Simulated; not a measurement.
**C₃H₅Cl: a spread of methods and bases**

Aim: run C₃H₅Cl under a spread of inputs, and see what each costs and gives.

The runs use an electronic-structure code, Gaussian basis; the settings change from run to run.

**1. The geometry**

An earlier PBE0-D4 in a triple-zeta def2 set relaxation fixed the geometry.

SMILES `C/C=C/Cl`, 9 atoms, charge 0, spin multiplicity 1.

Atoms are counted from 1 here; the program's logs count them from 0.

Bond lengths: C1–C2 1.489 Å, C1–H5 1.094 Å, C1–H6 1.091 Å, C1–H7 1.094 Å, C2–C3 1.323 Å, C2–H8 1.086 Å, C3–Cl4 1.723 Å, C3–H9 1.083 Å. Angles: C2–C1–H5 110.9°, C2–C1–H6 111.7°, C2–C1–H7 110.9°, H5–C1–H6 108.2°, H5–C1–H7 106.8°, H6–C1–H7 108.2°, C1–C2–C3 123.3°, C1–C2–H8 117.8°, C3–C2–H8 118.8°, C2–C3–Cl4 123.4°, C2–C3–H9 123.5°, Cl4–C3–H9 113.2°.

**2. wB97/def2-SVP**

This run has coordinates scaled by 1.12, a point charge of 1.00 e beside it, high accuracy.

in.yaml reads:

```yaml
crystal:
  periodic: [false, false, false]
  atoms:
    - {symbol: C, position_ang: [0.195224, 1.211372, -0.539889]}
    - {symbol: C, position_ang: [0.089139, -0.442209, -0.348422]}
    - {symbol: C, position_ang: [-0.304245, -1.090880, 0.923982]}
    - {symbol: Cl, position_ang: [-0.428389, -3.003893, 1.146285]}
    - {symbol: H, position_ang: [-0.559559, 1.597856, -1.424681]}
    - {symbol: H, position_ang: [-0.089087, 1.804087, 0.490610]}
    - {symbol: H, position_ang: [1.328255, 1.540758, -0.871042]}
    - {symbol: H, position_ang: [0.349664, -1.142816, -1.308468]}
    - {symbol: H, position_ang: [-0.581002, -0.474263, 1.931615]}
basis:
  gaussian: {orbitals: def2-SVP, point_charges: [{charge: 1.00, position_ang: [4.654, 0.284, 0.327]}]}
hamiltonian: {xc: {name: wB97}}
accuracy: high
output: {forces: true}
```

On the command line:

```console
$ dft run in.yaml --threads 4 --pin off --events-out ev --progress --plain --max-ram 10444MiB
```

Standard output (excerpt; [...] marks lines left out):

```text
Functional definition: wB97
  name "wB97"
  cite "Chai & Head-Gordon, J. Chem. Phys. 128, 084106 (2008) doi:10.1063/1.2834918"
  cite "Becke, J. Chem. Phys. 107, 8554 (1997) doi:10.1063/1.475007"
[...]
  # The coefficients of nought are those of the uniform gas.
[...]
      + integral(e_c_pw_opposite_spin*poly(b97_u_opposite, 1, cos1, cos2, cos3, cos4))
1980 factors; integrals over basis functions are off by at most 1.6e-8 eV
509 factors; integrals over basis functions are off by at most 2.4e-9 eV
[...]
mean field -15705.39170947 eV, -577.1624998263 hartree, gradient 4.6e-8 eV, S^2 0.000000; 0 other end points of the search recorded, 0 dependent functions left out
[...]
reference -15705.39170863 eV, -577.1624997951 hartree; 20, 20 occupied and 65, 65 virtual orbitals, 1980 factors
Total energy: -15705.39170863 eV, -577.1624997951 hartree
Atom 0 at     0.195224     1.211372    -0.539889 Å, force    -0.172046    -0.230576     0.118894 eV/Å
Atom 1 at     0.089139    -0.442209    -0.348422 Å, force    -0.719844    -1.489867     2.782508 eV/Å
Atom 2 at    -0.304245    -1.090880     0.923982 Å, force     0.908436     1.484447    -2.697503 eV/Å
Atom 3 at    -0.428389    -3.003893     1.146285 Å, force     0.315548     3.738588    -0.592885 eV/Å
Atom 4 at    -0.559559     1.597856    -1.424681 Å, force     1.897198    -1.084348     2.242111 eV/Å
Atom 5 at    -0.089087     1.804087     0.490610 Å, force     0.685096    -1.560789    -2.539434 eV/Å
Atom 6 at     1.328255     1.540758    -0.871042 Å, force    -2.743039    -0.871348     0.776758 eV/Å
Atom 7 at     0.349664    -1.142816    -1.308468 Å, force    -0.755687     1.758124     2.467551 eV/Å
Atom 8 at    -0.581002    -0.474263     1.931615 Å, force     0.637601    -1.700800    -2.571746 eV/Å
Dipole moment:    -0.138780     0.400543    -0.086616 e Å
```

Run time: 7.5 s. Hardware: 4 threads of Intel Xeon Platinum 8488C, shared host.

Largest force 3.798 eV/Å, dipole 2.08 D.

**3. revPBE0/STO-3G**

This run has a grid of angular degree 11, the search for lower states set to off.

in.yaml reads:

```yaml
crystal:
  periodic: [false, false, false]
  atoms:
    - {symbol: C, position_ang: [0.174307, 1.081582, -0.482044]}
    - {symbol: C, position_ang: [0.079588, -0.394830, -0.311091]}
    - {symbol: C, position_ang: [-0.271648, -0.974000, 0.824984]}
    - {symbol: Cl, position_ang: [-0.382490, -2.682047, 1.023468]}
    - {symbol: H, position_ang: [-0.499607, 1.426657, -1.272036]}
    - {symbol: H, position_ang: [-0.079542, 1.610792, 0.438044]}
    - {symbol: H, position_ang: [1.185942, 1.375677, -0.777716]}
    - {symbol: H, position_ang: [0.312200, -1.020372, -1.168275]}
    - {symbol: H, position_ang: [-0.518751, -0.423449, 1.724656]}
basis:
  gaussian: {orbitals: STO-3G, final_grid: {core_spheres: 5, valence_spheres: 4, degree: 11}}
hamiltonian: {xc: {name: revPBE0}}
scf: {lower_state_search: off}
```

Same command.

Standard output (excerpt; [...] marks lines left out):

```text
Functional definition: revPBE0
  name "revPBE0"
  cite "Zhang & Yang, Phys. Rev. Lett. 80, 890 (1998) doi:10.1103/PhysRevLett.80.890"
  cite "Adamo & Barone, J. Chem. Phys. 110, 6158 (1999) doi:10.1063/1.478522"
  cite "Perdew, Burke & Ernzerhof, Phys. Rev. Lett. 77, 3865 (1996) doi:10.1103/PhysRevLett.77.3865"
[...]
373 factors; integrals over basis functions are off by at most 5.1e-5 eV
[...]
mean field -15537.60962437 eV, -570.9966219255 hartree, gradient 1.2e-6 eV, S^2 0.000000; 0 other end points of the search recorded, 0 dependent functions left out
reference -15537.60967043 eV, -570.9966236181 hartree; 20, 20 occupied and 9, 9 virtual orbitals, 373 factors
Total energy: -15537.60967043 eV, -570.9966236181 hartree
Checks for a lower state left out: stability, starts, cluster_reference, orbital_swaps, neighbouring_geometries, increment
```

It took 0.2 s on 4 threads of Intel Xeon Platinum 8488C, shared host.

**4. B3LYP/6-31G***

Options: multiplicity 3, D3(BJ) dispersion.

Edit in.yaml of step 3 so:

```diff
@@ -13,4 +13,4 @@
 basis:
-  gaussian: {orbitals: STO-3G, final_grid: {core_spheres: 5, valence_spheres: 4, degree: 11}}
-hamiltonian: {xc: {name: revPBE0}}
-scf: {lower_state_search: off}
+  gaussian: {orbitals: "6-31G*"}
+magnetization: {spin_polarized: true, initial_magnetization: 2}
+hamiltonian: {xc: {name: B3LYP}, dispersion: d3bj}
```

The command is unchanged.

Standard output (excerpt; [...] marks lines left out):

```text
Functional definition: B3LYP
  name "B3LYP"
  cite "Stephens, Devlin, Chabalowski & Frisch, J. Phys. Chem. 98, 11623 (1994) doi:10.1021/j100096a001"
  cite "Becke, Phys. Rev. A 38, 3098 (1988) doi:10.1103/PhysRevA.38.3098"
  cite "Lee, Yang & Parr, Phys. Rev. B 37, 785 (1988) doi:10.1103/PhysRevB.37.785"
  cite "Vosko, Wilk & Nusair, Can. J. Phys. 58, 1200 (1980) doi:10.1139/p80-159"
[...]
759 factors; integrals over basis functions are off by at most 8.2e-4 eV
[...]
mean field -15710.40446427 eV, -577.3467151674 hartree, gradient 3.0e-5 eV, S^2 2.006885; 0 other end points of the search recorded, 0 dependent functions left out
reference -15710.40465440 eV, -577.3467221546 hartree; 21, 19 occupied and 53, 55 virtual orbitals, 759 factors
Total energy: -15710.69757935 eV, -577.3574869478 hartree
```

Wall time 1.4 s (4 threads of Intel Xeon Platinum 8488C, shared host).

⟨S²⟩ 2.007.

**5. B97M-V/6-31G***

Options: charge -1, multiplicity 2.

Edit in.yaml of step 4 so:

```diff
@@ -14,3 +14,5 @@
   gaussian: {orbitals: "6-31G*"}
-magnetization: {spin_polarized: true, initial_magnetization: 2}
-hamiltonian: {xc: {name: B3LYP}, dispersion: d3bj}
+total_charge: -1
+magnetization: {spin_polarized: true, initial_magnetization: 1}
+hamiltonian: {xc: {name: B97M-V}}
+output: {forces: true}
```

The command is unchanged.

Standard output (excerpt; [...] marks lines left out):

```text
Functional definition: B97M-V
  name "B97M-V"
  cite "Mardirossian & Head-Gordon, J. Chem. Phys. 142, 074111 (2015) doi:10.1063/1.4907719"
  cite "Becke, J. Chem. Phys. 107, 8554 (1997) doi:10.1063/1.475007"
  cite "Vydrov & Van Voorhis, J. Chem. Phys. 133, 244103 (2010) doi:10.1063/1.3521275"
  # Of w^i u^j: cxij and so on, Table III.
[...]
  gx(w, u) = cx00 + cx01*u + cx02*u^2 + (cx10 + cx11*u)*w
  gss(w, u) = css00 + css02*u^2 + css10*w + (css32*w^3 + css42*w^4)*u^2
  gos(w, u) = cos00 + cos01*u + cos03*u^3 + cos10*w + cos32*w^3*u^2
[...]
      + integral(e_c_pw_mod_opposite_spin*gos(b97_w_opposite, b97_u_opposite)) + vv10(b, c)
944 factors; their error is unknown
[...]
mean field -15708.23856276 eV, -577.2671197548 hartree, gradient 3.1e-5 eV, S^2 0.753043; 4 other end points of the search recorded, 0 dependent functions left out
[...]
reference -15708.23860050 eV, -577.2671211420 hartree; 21, 20 occupied and 53, 54 virtual orbitals, 944 factors
Total energy: -15708.23860050 eV, -577.2671211420 hartree
Atom 0 at     0.174307     1.081582    -0.482044 Å, force    -0.058469    -1.718773     0.022270 eV/Å
Atom 1 at     0.079588    -0.394830    -0.311091 Å, force     1.464928     2.144902    -4.762851 eV/Å
Atom 2 at    -0.271648    -0.974000     0.824984 Å, force    -1.540097    -0.754399     5.179013 eV/Å
Atom 3 at    -0.382490    -2.682047     1.023468 Å, force    -0.066280    -1.304171     0.081281 eV/Å
Atom 4 at    -0.499607     1.426657    -1.272036 Å, force    -0.297063     0.795769    -0.416299 eV/Å
Atom 5 at    -0.079542     1.610792     0.438044 Å, force    -0.041206     0.131593     0.154028 eV/Å
Atom 6 at     1.185942     1.375677    -0.777716 Å, force     0.515327     0.768643    -0.176315 eV/Å
Atom 7 at     0.312200    -1.020372    -1.168275 Å, force     0.063639     0.115385    -0.201142 eV/Å
Atom 8 at    -0.518751    -0.423449     1.724656 Å, force    -0.040778    -0.178951     0.120014 eV/Å
Dipole moment:    -0.027272    -0.038653     0.088778 e Å
```

Run time: 6 s. Hardware: 4 threads of Intel Xeon Platinum 8488C, shared host.

Largest force 5.456 eV/Å, ⟨S²⟩ 0.753.

**6. B97M-V/def2-mTZVPP**

Options: charge +1, multiplicity 2.

Edit in.yaml of step 5 so:

```diff
@@ -13,6 +13,5 @@
 basis:
-  gaussian: {orbitals: "6-31G*"}
-total_charge: -1
+  gaussian: {orbitals: def2-mTZVPP}
+total_charge: 1
 magnetization: {spin_polarized: true, initial_magnetization: 1}
 hamiltonian: {xc: {name: B97M-V}}
-output: {forces: true}
```

Same command.

Standard output (excerpt; [...] marks lines left out):

```text
Functional definition: B97M-V
  name "B97M-V"
  cite "Mardirossian & Head-Gordon, J. Chem. Phys. 142, 074111 (2015) doi:10.1063/1.4907719"
  cite "Becke, J. Chem. Phys. 107, 8554 (1997) doi:10.1063/1.475007"
  cite "Vydrov & Van Voorhis, J. Chem. Phys. 133, 244103 (2010) doi:10.1063/1.3521275"
  # Of w^i u^j: cxij and so on, Table III.
[...]
  gx(w, u) = cx00 + cx01*u + cx02*u^2 + (cx10 + cx11*u)*w
  gss(w, u) = css00 + css02*u^2 + css10*w + (css32*w^3 + css42*w^4)*u^2
  gos(w, u) = cos00 + cos01*u + cos03*u^3 + cos10*w + cos32*w^3*u^2
[...]
      + integral(e_c_pw_mod_opposite_spin*gos(b97_w_opposite, b97_u_opposite)) + vv10(b, c)
1104 factors; their error is unknown
[...]
mean field -15703.55547916 eV, -577.0950196070 hartree, gradient 3.3e-5 eV, S^2 0.752707; 1 other end points of the search recorded, 0 dependent functions left out
reference -15703.55552477 eV, -577.0950212829 hartree; 20, 19 occupied and 89, 90 virtual orbitals, 1104 factors
Total energy: -15703.55552477 eV, -577.0950212829 hartree
```

It took 5.5 s on 4 threads of Intel Xeon Platinum 8488C, shared host.

⟨S²⟩ 0.753.

**7. CAM-B3LYP/pcseg-2**

Set apart from the defaults: D4 dispersion.

Edit in.yaml of step 6 so:

```diff
@@ -13,5 +13,4 @@
 basis:
-  gaussian: {orbitals: def2-mTZVPP}
-total_charge: 1
-magnetization: {spin_polarized: true, initial_magnetization: 1}
-hamiltonian: {xc: {name: B97M-V}}
+  gaussian: {orbitals: pcseg-2}
+hamiltonian: {xc: {name: CAM-B3LYP}, dispersion: d4}
+output: {forces: true}
```

Launched as before.

Standard output (excerpt; [...] marks lines left out):

```text
Functional definition: CAM-B3LYP
  name "CAM-B3LYP"
  cite "Yanai, Tew & Handy, Chem. Phys. Lett. 393, 51 (2004) doi:10.1016/j.cplett.2004.06.011"
  cite "Iikura, Tsuneda, Yanai & Hirao, J. Chem. Phys. 115, 3540 (2001) doi:10.1063/1.1383587"
  cite "Becke, Phys. Rev. A 38, 3098 (1988) doi:10.1103/PhysRevA.38.3098"
  cite "Lee, Yang & Parr, Phys. Rev. B 37, 785 (1988) doi:10.1103/PhysRevB.37.785"
  cite "Vosko, Wilk & Nusair, Can. J. Phys. 58, 1200 (1980) doi:10.1139/p80-159"
[...]
  # Exact exchange under (alpha + beta erf(omega r))/r, Becke's under what is left of 1/r.
[...]
1013 factors; their error is unknown
266 factors; integrals over basis functions are off by at most 1.5e-5 eV
[...]
mean field -15715.08548097 eV, -577.5187393581 hartree, gradient 2.0e-5 eV, S^2 0.000000; 0 other end points of the search recorded, 0 dependent functions left out
[...]
Total energy: -15715.21519027 eV, -577.5235060869 hartree
Atom 0 at     0.174307     1.081582    -0.482044 Å, force     0.023634     0.176815    -0.056561 eV/Å
Atom 1 at     0.079588    -0.394830    -0.311091 Å, force    -0.077284    -0.259208     0.230734 eV/Å
Atom 2 at    -0.271648    -0.974000     0.824984 Å, force     0.073424     0.411730    -0.206122 eV/Å
Atom 3 at    -0.382490    -2.682047     1.023468 Å, force    -0.014334    -0.237844     0.026535 eV/Å
Atom 4 at    -0.499607     1.426657    -1.272036 Å, force     0.063421    -0.033743     0.083977 eV/Å
Atom 5 at    -0.079542     1.610792     0.438044 Å, force     0.023496    -0.045547    -0.084720 eV/Å
Atom 6 at     1.185942     1.375677    -0.777716 Å, force    -0.100506    -0.027975     0.035873 eV/Å
Atom 7 at     0.312200    -1.020372    -1.168275 Å, force    -0.022781     0.065918     0.083282 eV/Å
Atom 8 at    -0.518751    -0.423449     1.724656 Å, force     0.030929    -0.050147    -0.112998 eV/Å
Dipole moment:     0.045787     0.395014    -0.114954 e Å
```

Wall time 3.1 s (4 threads of Intel Xeon Platinum 8488C, shared host).

Largest force 0.466 eV/Å, dipole 1.99 D.

**8. wB97M-V/def2-mTZVP**

Set apart from the defaults: unrestricted orbitals.

Edit in.yaml of step 7 so:

```diff
@@ -13,4 +13,5 @@
 basis:
-  gaussian: {orbitals: pcseg-2}
-hamiltonian: {xc: {name: CAM-B3LYP}, dispersion: d4}
+  gaussian: {orbitals: def2-mTZVP}
+magnetization: {spin_polarized: true, initial_magnetization: 0}
+hamiltonian: {xc: {name: wB97M-V}}
 output: {forces: true}
```

Same command.

Standard output (excerpt; [...] marks lines left out):

```text
Functional definition: wB97M-V
  name "wB97M-V"
  cite "Mardirossian & Head-Gordon, J. Chem. Phys. 144, 214110 (2016) doi:10.1063/1.4952647"
  cite "Becke, J. Chem. Phys. 107, 8554 (1997) doi:10.1063/1.475007"
  cite "Vydrov & Van Voorhis, J. Chem. Phys. 133, 244103 (2010) doi:10.1063/1.3521275"
  # Of w^i u^j: cxij and so on, Table III.
[...]
  gx(w, u) = 1 - cx + cx01*u + cx10*w
  gss(w, u) = css00 + css04*u^4 + css10*w + css20*w^2 + css43*w^4*u^3
  gos(w, u) = cos00 + cos10*w + (cos20 + cos21*u)*w^2 + (cos60 + cos61*u)*w^6
[...]
      + integral(e_c_pw_mod_opposite_spin*gos(b97_w_opposite, b97_u_opposite)) + vv10(b, c)
892 factors; integrals over basis functions are off by at most 1.4e-3 eV
255 factors; integrals over basis functions are off by at most 6.2e-6 eV
[...]
Total energy: -15713.42977538 eV, -577.4578933002 hartree
Atom 0 at     0.174307     1.081582    -0.482044 Å, force     0.035237     0.258737    -0.087774 eV/Å
Atom 1 at     0.079588    -0.394830    -0.311091 Å, force    -0.037359    -0.272437     0.093676 eV/Å
Atom 2 at    -0.271648    -0.974000     0.824984 Å, force     0.053858     0.792005    -0.099652 eV/Å
Atom 3 at    -0.382490    -2.682047     1.023468 Å, force    -0.044827    -0.746610     0.077068 eV/Å
Atom 4 at    -0.499607     1.426657    -1.272036 Å, force     0.034079    -0.016197     0.064006 eV/Å
Atom 5 at    -0.079542     1.610792     0.438044 Å, force     0.013163    -0.008115    -0.045592 eV/Å
Atom 6 at     1.185942     1.375677    -0.777716 Å, force    -0.064105    -0.012409     0.035185 eV/Å
Atom 7 at     0.312200    -1.020372    -1.168275 Å, force    -0.006428     0.020020     0.022804 eV/Å
Atom 8 at    -0.518751    -0.423449     1.724656 Å, force     0.016382    -0.014995    -0.059721 eV/Å
Dipole moment:     0.044988     0.388889    -0.112886 e Å
```

Wall time 5.5 s (4 threads of Intel Xeon Platinum 8488C, shared host).

Largest force 0.800 eV/Å, dipole 1.96 D, ⟨S²⟩ 0.000.

**9. PBE/6-31G***

Set apart from the defaults: D4 dispersion.

Edit in.yaml of step 8 so:

```diff
@@ -13,5 +13,4 @@
 basis:
-  gaussian: {orbitals: def2-mTZVP}
-magnetization: {spin_polarized: true, initial_magnetization: 0}
-hamiltonian: {xc: {name: wB97M-V}}
+  gaussian: {orbitals: "6-31G*"}
+hamiltonian: {xc: {name: PBE}, dispersion: d4}
 output: {forces: true}
```

The command is unchanged.

Standard output (excerpt; [...] marks lines left out):

```text
Functional definition: PBE
  name "PBE"
  cite "Perdew, Burke & Ernzerhof, Phys. Rev. Lett. 77, 3865 (1996) doi:10.1103/PhysRevLett.77.3865"
  parent pbe
[...]
944 factors; their error is unknown
[...]
mean field -15704.60734776 eV, -577.1336750651 hartree, gradient 1.8e-5 eV, S^2 0.000000; 0 other end points of the search recorded, 0 dependent functions left out
[...]
reference -15704.60736958 eV, -577.1336758667 hartree; 20, 20 occupied and 54, 54 virtual orbitals, 944 factors
Total energy: -15704.76262202 eV, -577.1393812889 hartree
Atom 0 at     0.174307     1.081582    -0.482044 Å, force    -0.001213    -0.075346     0.001895 eV/Å
Atom 1 at     0.079588    -0.394830    -0.311091 Å, force     0.186822     0.324268    -0.607093 eV/Å
Atom 2 at    -0.271648    -0.974000     0.824984 Å, force    -0.161437    -0.083161     0.541939 eV/Å
Atom 3 at    -0.382490    -2.682047     1.023468 Å, force    -0.054335    -0.657902     0.118704 eV/Å
Atom 4 at    -0.499607     1.426657    -1.272036 Å, force    -0.226299     0.149670    -0.271962 eV/Å
Atom 5 at    -0.079542     1.610792     0.438044 Å, force    -0.083781     0.208185     0.307177 eV/Å
Atom 6 at     1.185942     1.375677    -0.777716 Å, force     0.345152     0.133169    -0.104400 eV/Å
Atom 7 at     0.312200    -1.020372    -1.168275 Å, force     0.087330    -0.190225    -0.318428 eV/Å
Atom 8 at    -0.518751    -0.423449     1.724656 Å, force    -0.092240     0.191341     0.332168 eV/Å
Dipole moment:     0.044474     0.381697    -0.111842 e Å
```

Wall time 0.8 s (4 threads of Intel Xeon Platinum 8488C, shared host).

Largest force 0.713 eV/Å, dipole 1.92 D.

**10. SPW92/def2-mTZVPP**

Set apart from the defaults: density fitting with cc-pVTZ-jkfit.

Edit in.yaml of step 9 so:

```diff
@@ -13,4 +13,3 @@
 basis:
-  gaussian: {orbitals: "6-31G*"}
-hamiltonian: {xc: {name: PBE}, dispersion: d4}
-output: {forces: true}
+  gaussian: {orbitals: def2-mTZVPP, fitting: {mean_field: cc-pVTZ-jkfit}}
+hamiltonian: {xc: {name: SPW92}}
```

Same command.

Standard output:

```text
Functional definition: SPW92
  name "SPW92"
  cite "Dirac, Proc. Camb. Phil. Soc. 26, 376 (1930) doi:10.1017/S0305004100016108"
  cite "Slater, Phys. Rev. 81, 385 (1951) doi:10.1103/PhysRev.81.385"
  cite "Perdew & Wang, Phys. Rev. B 45, 13244 (1992) doi:10.1103/PhysRevB.45.13244"
  exchange = slater_x
  correlation = pw_c
508 factors; integrals over basis functions are off by at most 2.0e-1 eV
mean field evaluation 1: about -15630.7210 eV, gradient 7.8e1 eV
mean field evaluation 2: about -15594.8603 eV, gradient 1.3e2 eV
mean field evaluation 4: about -15643.8900 eV, gradient 2.3e1 eV
mean field evaluation 8: about -15645.2435 eV, gradient 2.6e-1 eV
mean field evaluation 16: about -15645.2437 eV, gradient 3.3e-5 eV
mean field -15645.24367929 eV, -574.9521004869 hartree, gradient 3.3e-5 eV, S^2 0.000000; 0 other end points of the search recorded, 0 dependent functions left out
reference -15645.24371172 eV, -574.9521016787 hartree; 20, 20 occupied and 89, 89 virtual orbitals, 508 factors
Total energy: -15645.24371172 eV, -574.9521016787 hartree
```

Wall time 0.45 s (4 threads of Intel Xeon Platinum 8488C, shared host).

**11. The runs in one table**

| level | charge | multiplicity | geometry | functions | energy (eV) | time |
| --- | --- | --- | --- | --- | --- | --- |
| wB97/def2-SVP | 0 | 1 | scaled, point charge | 85 | -15705.392 | 7.5 s |
| revPBE0/STO-3G | 0 | 1 | relaxed | 29 | -15537.610 | 0.2 s |
| B3LYP/6-31G* | 0 | 3 | relaxed | 74 | -15710.698 | 1.4 s |
| B97M-V/6-31G* | -1 | 2 | relaxed | 74 | -15708.239 | 6 s |
| B97M-V/def2-mTZVPP | 1 | 2 | relaxed | 109 | -15703.556 | 5.5 s |
| CAM-B3LYP/pcseg-2 | 0 | 1 | relaxed | 194 | -15715.215 | 3.1 s |
| wB97M-V/def2-mTZVP | 0 | 1 | relaxed | 94 | -15713.430 | 5.5 s |
| PBE/6-31G* | 0 | 1 | relaxed | 74 | -15704.763 | 0.8 s |
| SPW92/def2-mTZVPP | 0 | 1 | relaxed | 109 | -15645.244 | 0.45 s |

**12. Outcome**

| quantity | value |
| --- | --- |
| runs | 9 |
| quickest | revPBE0/STO-3G, 0.2 s |
| slowest | wB97/def2-SVP, 7.5 s |
| spread of total energies, same state and geometry | 177.6 eV |
| dipole, same state and geometry | 1.92 to 1.99 D |

**Reading.** Run time spans a factor of 38, from revPBE0/STO-3G to wB97/def2-SVP. The jobs differ in tasks and options as well as level. Total energies at one charge and spin differ by 178 eV between levels, so only differences within one level mean anything. At the PBE0-D4/def2-TZVP geometry and in the same state, runs without warnings or point charges leave forces up to 0.80 eV/Å (wB97M-V/def2-mTZVP). At that geometry and state the dipole changes by 3 % between the lowest and highest value.
